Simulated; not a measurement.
# CF+ (triplet): PBE, BLYP, r2SCAN, B97M-V, PBE0, B3LYP, wB97M-V, B2PLYP over vertical gaps between states, def2-QZVPP

How well do these functionals follow the top wave-function level for CF+ (triplet) over vertical gaps between states?

Computed with an electronic-structure code, Gaussian basis. Level: def2-QZVPP, all electrons in the functionals, frozen cores in the correlation of double hybrids and RPA.

Plan: PBE, BLYP, r2SCAN, B97M-V, PBE0, B3LYP, wB97M-V, B2PLYP, at charge 1, triplet; charge 1, singlet; charge 1, quintet.

2 further runs of the same task are left out: 2 set aside as unsound or not needed.

## Step 1: The geometry

The geometry is a PBE0/def2-TZVP stationary point (not a proven minimum).

2 atoms, charge 1, spin multiplicity 3.

Atoms are counted from 1 here; the program's logs count them from 0.

Bond lengths: C1–F2 1.207 Å.

No dispersion term is added; B97M-V, wB97M-V hold VV10 nonlocal correlation. B3LYP takes the VWN-RPA correlation.

The geometry shown and the zero of energy belong to the point charge 1, triplet. The yardstick, UCCSD(T), and other wave-function levels (R restricted, U unrestricted, valence and pair active spaces) come from earlier runs.

## Step 2: PBE, charge 1, triplet

Contents of in.yaml:

```yaml
crystal:
  periodic: [false, false, false]
  atoms:
    - {symbol: C, position_ang: [0.000000, 0.000000, 0.000000]}
    - {symbol: F, position_ang: [0.000000, 0.000000, 1.206700]}
basis:
  gaussian: {orbitals: "def2-QZVPP.json"}
total_charge: 1
magnetization: {spin_polarized: true, initial_magnetization: 2}
hamiltonian: {xc: {name: PBE}}
output: {orbitals: {seedname: orbitals}}
```

Run with:

```console
$ dft run in.yaml --threads 1 --pin off --events-out ev --progress --plain --max-ram 2393MiB
```

Standard output:

```text
Functional definition: PBE
  name "PBE"
  cite "Perdew, Burke & Ernzerhof, Phys. Rev. Lett. 77, 3865 (1996) doi:10.1103/PhysRevLett.77.3865"
  parent pbe
  parameter kappa = 0.804
  parameter beta = 0.06672455060314922
  exchange = pbe_x(kappa = kappa, mu = beta*pi^2/3)
  correlation = pbe_c(beta = beta)
354 factors; their error is unknown
mean field evaluation 1: about -3722.2786 eV, gradient 6.6e1 eV
mean field evaluation 2: about -3597.2107 eV, gradient 1.8e2 eV
mean field evaluation 4: about -3732.9407 eV, gradient 1.2e1 eV
mean field evaluation 8: about -3733.4085 eV, gradient 1.4e-1 eV
mean field evaluation 16: about -3733.3429 eV, gradient 4.8e0 eV
mean field -3733.40849441 eV, -137.2002315744 hartree, gradient 6.8e-5 eV, S^2 2.008487; 2 other end points of the search recorded, 0 dependent functions left out
reference -3733.40852127 eV, -137.2002325616 hartree; 8, 6 occupied and 106, 108 virtual orbitals, 354 factors
Total energy: -3733.40852127 eV, -137.2002325616 hartree
```

Run time: 2.7 s. Hardware: 1 thread of Arm Neoverse N1, shared host.

From the report: ⟨S²⟩ of the determinant 2.008 (pure triplet: 2.00).

## Step 3: PBE, charge 1, singlet

in.yaml: that of step 2 with these lines changed.

```diff
@@ -8,3 +8,2 @@
 total_charge: 1
-magnetization: {spin_polarized: true, initial_magnetization: 2}
 hamiltonian: {xc: {name: PBE}}
```

Launched as before.

Standard output:

```text
Functional definition: PBE
  name "PBE"
  cite "Perdew, Burke & Ernzerhof, Phys. Rev. Lett. 77, 3865 (1996) doi:10.1103/PhysRevLett.77.3865"
  parent pbe
  parameter kappa = 0.804
  parameter beta = 0.06672455060314922
  exchange = pbe_x(kappa = kappa, mu = beta*pi^2/3)
  correlation = pbe_c(beta = beta)
354 factors; their error is unknown
mean field evaluation 1: about -3727.0730 eV, gradient 9.3e1 eV
mean field evaluation 2: about -3600.7505 eV, gradient 2.6e2 eV
mean field evaluation 4: about -3737.7203 eV, gradient 6.0e0 eV
mean field evaluation 8: about -3737.7827 eV, gradient 2.0e-1 eV
mean field -3737.78270323 eV, -137.3609807835 hartree, gradient 8.6e-5 eV, S^2 0.000000; 0 other end points of the search recorded, 0 dependent functions left out
reference -3737.78272252 eV, -137.3609814926 hartree; 7, 7 occupied and 107, 107 virtual orbitals, 354 factors
Total energy: -3737.78272252 eV, -137.3609814926 hartree
```

Wall time 1 s (1 thread of Arm Neoverse N1, shared host).

From charge 1, triplet: -100.9 kcal/mol.

## Step 4: PBE, charge 1, quintet

in.yaml: that of step 3 with these lines changed.

```diff
@@ -8,2 +8,3 @@
 total_charge: 1
+magnetization: {spin_polarized: true, initial_magnetization: 4}
 hamiltonian: {xc: {name: PBE}}
```

The command is unchanged.

Standard output:

```text
Functional definition: PBE
  name "PBE"
  cite "Perdew, Burke & Ernzerhof, Phys. Rev. Lett. 77, 3865 (1996) doi:10.1103/PhysRevLett.77.3865"
  parent pbe
  parameter kappa = 0.804
  parameter beta = 0.06672455060314922
  exchange = pbe_x(kappa = kappa, mu = beta*pi^2/3)
  correlation = pbe_c(beta = beta)
354 factors; their error is unknown
mean field evaluation 1: about -3722.2324 eV, gradient 3.3e1 eV
mean field evaluation 2: about -3722.5099 eV, gradient 3.1e1 eV
mean field evaluation 4: about -3724.8756 eV, gradient 8.5e-1 eV
mean field evaluation 8: about -3724.8762 eV, gradient 2.3e-3 eV
mean field evaluation 16: about -3724.8780 eV, gradient 2.3e-1 eV
mean field -3724.87615892 eV, -136.8866740286 hartree, gradient 7.2e-6 eV, S^2 6.002195; 1 other end points of the search recorded, 0 dependent functions left out
reference -3724.87619255 eV, -136.8866752644 hartree; 9, 5 occupied and 105, 109 virtual orbitals, 354 factors
Total energy: -3724.87619255 eV, -136.8866752644 hartree
```

Wall time 2.6 s (1 thread of Arm Neoverse N1, shared host).

From the report: ⟨S²⟩ of the determinant 6.002 (pure quintet: 6.00).

From charge 1, triplet: +196.8 kcal/mol.

## Step 5: BLYP, charge 1, triplet

in.yaml: that of step 4 with these lines changed.

```diff
@@ -8,4 +8,3 @@
 total_charge: 1
-magnetization: {spin_polarized: true, initial_magnetization: 4}
-hamiltonian: {xc: {name: PBE}}
-output: {orbitals: {seedname: orbitals}}
+magnetization: {spin_polarized: true, initial_magnetization: 2}
+hamiltonian: {xc: {name: BLYP}}
```

Same command.

Standard output:

```text
Functional definition: BLYP
  name "BLYP"
  cite "Becke, Phys. Rev. A 38, 3098 (1988) doi:10.1103/PhysRevA.38.3098"
  cite "Lee, Yang & Parr, Phys. Rev. B 37, 785 (1988) doi:10.1103/PhysRevB.37.785"
  parameter beta = 0.0042
  parameter a = 0.04918
  parameter b = 0.132
  parameter c = 0.2533
  parameter d = 0.349
  exchange = b88_x(beta = beta)
  correlation = lyp_c(a = a, b = b, c = c, d = d)
354 factors; their error is unknown
mean field evaluation 1: about -3725.1403 eV, gradient 6.8e1 eV
mean field evaluation 2: about -3591.6958 eV, gradient 1.8e2 eV
mean field evaluation 4: about -3736.4024 eV, gradient 1.2e1 eV
mean field evaluation 8: about -3736.9171 eV, gradient 1.5e-1 eV
mean field evaluation 16: about -3736.8420 eV, gradient 5.0e0 eV
mean field -3736.91709925 eV, -137.3291704241 hartree, gradient 1.7e-5 eV, S^2 2.005135; 2 other end points of the search recorded, 0 dependent functions left out
reference -3736.91728917 eV, -137.3291774034 hartree; 8, 6 occupied and 106, 108 virtual orbitals, 354 factors
Total energy: -3736.91728917 eV, -137.3291774034 hartree
```

Run time: 2.9 s. Hardware: 1 thread of Arm Neoverse N1, shared host.

From the report: ⟨S²⟩ of the determinant 2.005 (pure triplet: 2.00).

## Step 6: BLYP, charge 1, singlet

in.yaml: that of step 5 with these lines changed.

```diff
@@ -8,3 +8,2 @@
 total_charge: 1
-magnetization: {spin_polarized: true, initial_magnetization: 2}
 hamiltonian: {xc: {name: BLYP}}
```

Launched as before.

Standard output:

```text
Functional definition: BLYP
  name "BLYP"
  cite "Becke, Phys. Rev. A 38, 3098 (1988) doi:10.1103/PhysRevA.38.3098"
  cite "Lee, Yang & Parr, Phys. Rev. B 37, 785 (1988) doi:10.1103/PhysRevB.37.785"
  parameter beta = 0.0042
  parameter a = 0.04918
  parameter b = 0.132
  parameter c = 0.2533
  parameter d = 0.349
  exchange = b88_x(beta = beta)
  correlation = lyp_c(a = a, b = b, c = c, d = d)
354 factors; their error is unknown
mean field evaluation 1: about -3730.0270 eV, gradient 9.6e1 eV
mean field evaluation 2: about -3598.6829 eV, gradient 2.6e2 eV
mean field evaluation 4: about -3741.3715 eV, gradient 6.5e0 eV
mean field evaluation 8: about -3741.4458 eV, gradient 2.0e-1 eV
mean field -3741.44578554 eV, -137.4955965756 hartree, gradient 6.7e-5 eV, S^2 0.000000; 0 other end points of the search recorded, 0 dependent functions left out
reference -3741.44596340 eV, -137.4956031118 hartree; 7, 7 occupied and 107, 107 virtual orbitals, 354 factors
Total energy: -3741.44596340 eV, -137.4956031118 hartree
```

Wall time 1.3 s (1 thread of Arm Neoverse N1, shared host).

From charge 1, triplet: -104.4 kcal/mol.

## Step 7: BLYP, charge 1, quintet

in.yaml: that of step 6 with these lines changed.

```diff
@@ -8,2 +8,3 @@
 total_charge: 1
+magnetization: {spin_polarized: true, initial_magnetization: 4}
 hamiltonian: {xc: {name: BLYP}}
```

The command is unchanged.

Standard output:

```text
Functional definition: BLYP
  name "BLYP"
  cite "Becke, Phys. Rev. A 38, 3098 (1988) doi:10.1103/PhysRevA.38.3098"
  cite "Lee, Yang & Parr, Phys. Rev. B 37, 785 (1988) doi:10.1103/PhysRevB.37.785"
  parameter beta = 0.0042
  parameter a = 0.04918
  parameter b = 0.132
  parameter c = 0.2533
  parameter d = 0.349
  exchange = b88_x(beta = beta)
  correlation = lyp_c(a = a, b = b, c = c, d = d)
354 factors; their error is unknown
mean field evaluation 1: about -3725.2643 eV, gradient 3.4e1 eV
mean field evaluation 2: about -3725.2715 eV, gradient 3.4e1 eV
mean field evaluation 4: about -3728.1491 eV, gradient 8.6e-1 eV
mean field evaluation 8: about -3728.1494 eV, gradient 2.5e-3 eV
mean field evaluation 16: about -3728.1517 eV, gradient 4.5e-4 eV
mean field -3728.14944034 eV, -137.0069649021 hartree, gradient 5.5e-5 eV, S^2 6.002031; 2 other end points of the search recorded, 0 dependent functions left out
reference -3728.14965365 eV, -137.0069727410 hartree; 9, 5 occupied and 105, 109 virtual orbitals, 354 factors
Total energy: -3728.14965365 eV, -137.0069727410 hartree
```

It took 2.8 s on 1 thread of Arm Neoverse N1, shared host.

From the report: ⟨S²⟩ of the determinant 6.002 (pure quintet: 6.00).

From charge 1, triplet: +202.2 kcal/mol.

## Step 8: r2SCAN, charge 1, triplet

in.yaml: that of step 7 with these lines changed.

```diff
@@ -8,3 +8,3 @@
 total_charge: 1
-magnetization: {spin_polarized: true, initial_magnetization: 4}
-hamiltonian: {xc: {name: BLYP}}
+magnetization: {spin_polarized: true, initial_magnetization: 2}
+hamiltonian: {xc: {name: r2SCAN}}
```

The command is unchanged.

Standard output:

```text
Functional definition: r2SCAN
  name "r2SCAN"
  cite "Furness, Kaplan, Ning, Perdew & Sun, J. Phys. Chem. Lett. 11, 8208 (2020) doi:10.1021/acs.jpclett.0c02405"
  cite "Furness, Kaplan, Ning, Perdew & Sun, J. Phys. Chem. Lett. 11, 9248 (2020) doi:10.1021/acs.jpclett.0c03077"
  parent r2scan
  parameter k0 = 0.174
  parameter k1 = 0.065
  parameter a1 = 4.9479
  exchange = r2scan_x(k0 = k0, k1 = k1, a1 = a1)
  correlation = r2scan_c
354 factors; their error is unknown
mean field evaluation 1: about -3725.8810 eV, gradient 6.2e1 eV
mean field evaluation 2: about -3638.6159 eV, gradient 1.6e2 eV
mean field evaluation 4: about -3735.6600 eV, gradient 4.7e0 eV
mean field evaluation 8: about -3735.7338 eV, gradient 2.7e-2 eV
mean field evaluation 16: about -3735.7297 eV, gradient 2.0e-5 eV
mean field -3735.72965756 eV, -137.2855327469 hartree, gradient 2.0e-5 eV, S^2 2.011484; 3 other end points of the search recorded, 0 dependent functions left out
reference -3735.72966538 eV, -137.2855330343 hartree; 8, 6 occupied and 106, 108 virtual orbitals, 354 factors
Total energy: -3735.72966538 eV, -137.2855330343 hartree
```

It took 6 s on 1 thread of Arm Neoverse N1, shared host.

From the report: ⟨S²⟩ of the determinant 2.011 (pure triplet: 2.00).

## Step 9: r2SCAN, charge 1, singlet

in.yaml: that of step 8 with these lines changed.

```diff
@@ -8,3 +8,2 @@
 total_charge: 1
-magnetization: {spin_polarized: true, initial_magnetization: 2}
 hamiltonian: {xc: {name: r2SCAN}}
```

Launched as before.

Standard output:

```text
Functional definition: r2SCAN
  name "r2SCAN"
  cite "Furness, Kaplan, Ning, Perdew & Sun, J. Phys. Chem. Lett. 11, 8208 (2020) doi:10.1021/acs.jpclett.0c02405"
  cite "Furness, Kaplan, Ning, Perdew & Sun, J. Phys. Chem. Lett. 11, 9248 (2020) doi:10.1021/acs.jpclett.0c03077"
  parent r2scan
  parameter k0 = 0.174
  parameter k1 = 0.065
  parameter a1 = 4.9479
  exchange = r2scan_x(k0 = k0, k1 = k1, a1 = a1)
  correlation = r2scan_c
354 factors; their error is unknown
mean field evaluation 1: about -3730.2347 eV, gradient 8.7e1 eV
mean field evaluation 2: about -3625.1366 eV, gradient 2.4e2 eV
mean field evaluation 4: about -3739.7144 eV, gradient 4.7e0 eV
mean field evaluation 8: about -3739.7517 eV, gradient 2.7e-1 eV
mean field -3739.75170567 eV, -137.4333402887 hartree, gradient 6.1e-5 eV, S^2 0.000000; 0 other end points of the search recorded, 0 dependent functions left out
reference -3739.75171081 eV, -137.4333404775 hartree; 7, 7 occupied and 107, 107 virtual orbitals, 354 factors
Total energy: -3739.75171081 eV, -137.4333404775 hartree
```

It took 2.2 s on 1 thread of Arm Neoverse N1, shared host.

From charge 1, triplet: -92.8 kcal/mol.

## Step 10: r2SCAN, charge 1, quintet

in.yaml: that of step 9 with these lines changed.

```diff
@@ -8,2 +8,3 @@
 total_charge: 1
+magnetization: {spin_polarized: true, initial_magnetization: 4}
 hamiltonian: {xc: {name: r2SCAN}}
```

The command is unchanged.

Standard output:

```text
Functional definition: r2SCAN
  name "r2SCAN"
  cite "Furness, Kaplan, Ning, Perdew & Sun, J. Phys. Chem. Lett. 11, 8208 (2020) doi:10.1021/acs.jpclett.0c02405"
  cite "Furness, Kaplan, Ning, Perdew & Sun, J. Phys. Chem. Lett. 11, 9248 (2020) doi:10.1021/acs.jpclett.0c03077"
  parent r2scan
  parameter k0 = 0.174
  parameter k1 = 0.065
  parameter a1 = 4.9479
  exchange = r2scan_x(k0 = k0, k1 = k1, a1 = a1)
  correlation = r2scan_c
354 factors; their error is unknown
mean field evaluation 1: about -3725.6767 eV, gradient 3.0e1 eV
mean field evaluation 2: about -3726.5177 eV, gradient 2.3e1 eV
mean field evaluation 4: about -3727.7566 eV, gradient 8.3e-1 eV
mean field evaluation 8: about -3727.7551 eV, gradient 3.4e-3 eV
mean field -3727.75513457 eV, -136.9924744322 hartree, gradient 2.1e-5 eV, S^2 6.004102; 0 other end points of the search recorded, 0 dependent functions left out
reference -3727.75514496 eV, -136.9924748140 hartree; 9, 5 occupied and 105, 109 virtual orbitals, 354 factors
Total energy: -3727.75514496 eV, -136.9924748140 hartree
```

Wall time 4 s (1 thread of Arm Neoverse N1, shared host).

From the report: ⟨S²⟩ of the determinant 6.004 (pure quintet: 6.00).

From charge 1, triplet: +183.9 kcal/mol.

## Step 11: B97M-V, charge 1, triplet

in.yaml: that of step 10 with these lines changed.

```diff
@@ -8,3 +8,3 @@
 total_charge: 1
-magnetization: {spin_polarized: true, initial_magnetization: 4}
-hamiltonian: {xc: {name: r2SCAN}}
+magnetization: {spin_polarized: true, initial_magnetization: 2}
+hamiltonian: {xc: {name: B97M-V}}
```

The command is unchanged.

Standard output, cut to the lines that bear on the results:

```text
Functional definition: B97M-V
  name "B97M-V"
  cite "Mardirossian & Head-Gordon, J. Chem. Phys. 142, 074111 (2015) doi:10.1063/1.4907719"
  cite "Becke, J. Chem. Phys. 107, 8554 (1997) doi:10.1063/1.475007"
  cite "Vydrov & Van Voorhis, J. Chem. Phys. 133, 244103 (2010) doi:10.1063/1.3521275"
  # Of w^i u^j: cxij and so on, Table III.
[...]
  gx(w, u) = cx00 + cx01*u + cx02*u^2 + (cx10 + cx11*u)*w
  gss(w, u) = css00 + css02*u^2 + css10*w + (css32*w^3 + css42*w^4)*u^2
  gos(w, u) = cos00 + cos01*u + cos03*u^3 + cos10*w + cos32*w^3*u^2
[...]
      + integral(e_c_pw_mod_opposite_spin*gos(b97_w_opposite, b97_u_opposite)) + vv10(b, c)
354 factors; their error is unknown
[...]
mean field -3736.09214525 eV, -137.2988539238 hartree, gradient 2.1e-5 eV, S^2 2.011649; 3 other end points of the search recorded, 0 dependent functions left out
reference -3736.09218349 eV, -137.2988553289 hartree; 8, 6 occupied and 106, 108 virtual orbitals, 354 factors
Total energy: -3736.09218349 eV, -137.2988553289 hartree
```

It took 11 s on 1 thread of Arm Neoverse N1, shared host.

From the report: ⟨S²⟩ of the determinant 2.012 (pure triplet: 2.00).

## Step 12: B97M-V, charge 1, singlet

in.yaml: that of step 11 with these lines changed.

```diff
@@ -8,3 +8,2 @@
 total_charge: 1
-magnetization: {spin_polarized: true, initial_magnetization: 2}
 hamiltonian: {xc: {name: B97M-V}}
```

The command is unchanged.

Standard output, cut to the lines that bear on the results:

```text
Functional definition: B97M-V
  name "B97M-V"
  cite "Mardirossian & Head-Gordon, J. Chem. Phys. 142, 074111 (2015) doi:10.1063/1.4907719"
  cite "Becke, J. Chem. Phys. 107, 8554 (1997) doi:10.1063/1.475007"
  cite "Vydrov & Van Voorhis, J. Chem. Phys. 133, 244103 (2010) doi:10.1063/1.3521275"
  # Of w^i u^j: cxij and so on, Table III.
[...]
  gx(w, u) = cx00 + cx01*u + cx02*u^2 + (cx10 + cx11*u)*w
  gss(w, u) = css00 + css02*u^2 + css10*w + (css32*w^3 + css42*w^4)*u^2
  gos(w, u) = cos00 + cos01*u + cos03*u^3 + cos10*w + cos32*w^3*u^2
[...]
      + integral(e_c_pw_mod_opposite_spin*gos(b97_w_opposite, b97_u_opposite)) + vv10(b, c)
354 factors; their error is unknown
[...]
mean field -3740.68804887 eV, -137.4677502664 hartree, gradient 1.4e-5 eV, S^2 0.000000; 0 other end points of the search recorded, 0 dependent functions left out
reference -3740.68807512 eV, -137.4677512311 hartree; 7, 7 occupied and 107, 107 virtual orbitals, 354 factors
Total energy: -3740.68807512 eV, -137.4677512311 hartree
```

Wall time 3.1 s (1 thread of Arm Neoverse N1, shared host).

From charge 1, triplet: -106.0 kcal/mol.

## Step 13: B97M-V, charge 1, quintet

in.yaml: that of step 12 with these lines changed.

```diff
@@ -8,2 +8,3 @@
 total_charge: 1
+magnetization: {spin_polarized: true, initial_magnetization: 4}
 hamiltonian: {xc: {name: B97M-V}}
```

Launched as before.

Standard output, cut to the lines that bear on the results:

```text
Functional definition: B97M-V
  name "B97M-V"
  cite "Mardirossian & Head-Gordon, J. Chem. Phys. 142, 074111 (2015) doi:10.1063/1.4907719"
  cite "Becke, J. Chem. Phys. 107, 8554 (1997) doi:10.1063/1.475007"
  cite "Vydrov & Van Voorhis, J. Chem. Phys. 133, 244103 (2010) doi:10.1063/1.3521275"
  # Of w^i u^j: cxij and so on, Table III.
[...]
  gx(w, u) = cx00 + cx01*u + cx02*u^2 + (cx10 + cx11*u)*w
  gss(w, u) = css00 + css02*u^2 + css10*w + (css32*w^3 + css42*w^4)*u^2
  gos(w, u) = cos00 + cos01*u + cos03*u^3 + cos10*w + cos32*w^3*u^2
[...]
      + integral(e_c_pw_mod_opposite_spin*gos(b97_w_opposite, b97_u_opposite)) + vv10(b, c)
354 factors; their error is unknown
[...]
mean field -3727.87472769 eV, -136.9968693983 hartree, gradient 2.5e-5 eV, S^2 6.003753; 0 other end points of the search recorded, 0 dependent functions left out
reference -3727.87477542 eV, -136.9968711524 hartree; 9, 5 occupied and 105, 109 virtual orbitals, 354 factors
Total energy: -3727.87477542 eV, -136.9968711524 hartree
```

Run time: 7 s. Hardware: 1 thread of Arm Neoverse N1, shared host.

From the report: ⟨S²⟩ of the determinant 6.004 (pure quintet: 6.00).

From charge 1, triplet: +189.5 kcal/mol.

## Step 14: PBE0, charge 1, triplet

in.yaml: that of step 13 with these lines changed.

```diff
@@ -8,3 +8,4 @@
 total_charge: 1
-magnetization: {spin_polarized: true, initial_magnetization: 4}
-hamiltonian: {xc: {name: B97M-V}}
+magnetization: {spin_polarized: true, initial_magnetization: 2}
+hamiltonian: {xc: {name: PBE0}}
+output: {orbitals: {seedname: orbitals}}
```

The command is unchanged.

Standard output:

```text
Functional definition: PBE0
  name "PBE0"
  cite "Adamo & Barone, J. Chem. Phys. 110, 6158 (1999) doi:10.1063/1.478522"
  cite "Perdew, Burke & Ernzerhof, Phys. Rev. Lett. 77, 3865 (1996) doi:10.1103/PhysRevLett.77.3865"
  parent pbe
  parameter a = 0.25
  parameter kappa = 0.804
  parameter beta = 0.06672455060314922
  exchange = (1 - a)*pbe_x(kappa = kappa, mu = beta*pi^2/3) + a*exact_x
  correlation = pbe_c(beta = beta)
354 factors; their error is unknown
mean field evaluation 1: about -3724.5802 eV, gradient 5.8e1 eV
mean field evaluation 2: about -3672.0137 eV, gradient 1.4e2 eV
mean field evaluation 4: about -3733.3685 eV, gradient 2.6e0 eV
mean field evaluation 8: about -3733.3955 eV, gradient 4.9e-2 eV
mean field evaluation 16: about -3733.3980 eV, gradient 3.6e-5 eV
mean field -3733.39796550 eV, -137.1998446442 hartree, gradient 3.6e-5 eV, S^2 2.008739; 0 other end points of the search recorded, 0 dependent functions left out
reference -3733.39798431 eV, -137.1998453352 hartree; 8, 6 occupied and 106, 108 virtual orbitals, 354 factors
Total energy: -3733.39798431 eV, -137.1998453352 hartree
```

Wall time 2.3 s (1 thread of Arm Neoverse N1, shared host).

From the report: ⟨S²⟩ of the determinant 2.009 (pure triplet: 2.00).

## Step 15: PBE0, charge 1, singlet

in.yaml: that of step 14 with these lines changed.

```diff
@@ -8,3 +8,2 @@
 total_charge: 1
-magnetization: {spin_polarized: true, initial_magnetization: 2}
 hamiltonian: {xc: {name: PBE0}}
```

Launched as before.

Standard output:

```text
Functional definition: PBE0
  name "PBE0"
  cite "Adamo & Barone, J. Chem. Phys. 110, 6158 (1999) doi:10.1063/1.478522"
  cite "Perdew, Burke & Ernzerhof, Phys. Rev. Lett. 77, 3865 (1996) doi:10.1103/PhysRevLett.77.3865"
  parent pbe
  parameter a = 0.25
  parameter kappa = 0.804
  parameter beta = 0.06672455060314922
  exchange = (1 - a)*pbe_x(kappa = kappa, mu = beta*pi^2/3) + a*exact_x
  correlation = pbe_c(beta = beta)
354 factors; their error is unknown
mean field evaluation 1: about -3728.8541 eV, gradient 8.3e1 eV
mean field evaluation 2: about -3666.2123 eV, gradient 2.1e2 eV
mean field evaluation 4: about -3737.6064 eV, gradient 3.1e0 eV
mean field evaluation 8: about -3737.6273 eV, gradient 1.1e-2 eV
mean field -3737.62730693 eV, -137.3552700748 hartree, gradient 7.8e-5 eV, S^2 0.000000; 0 other end points of the search recorded, 0 dependent functions left out
reference -3737.62732129 eV, -137.3552706026 hartree; 7, 7 occupied and 107, 107 virtual orbitals, 354 factors
Total energy: -3737.62732129 eV, -137.3552706026 hartree
```

Run time: 1.2 s. Hardware: 1 thread of Arm Neoverse N1, shared host.

From charge 1, triplet: -97.5 kcal/mol.

[end of part 1 of 2]
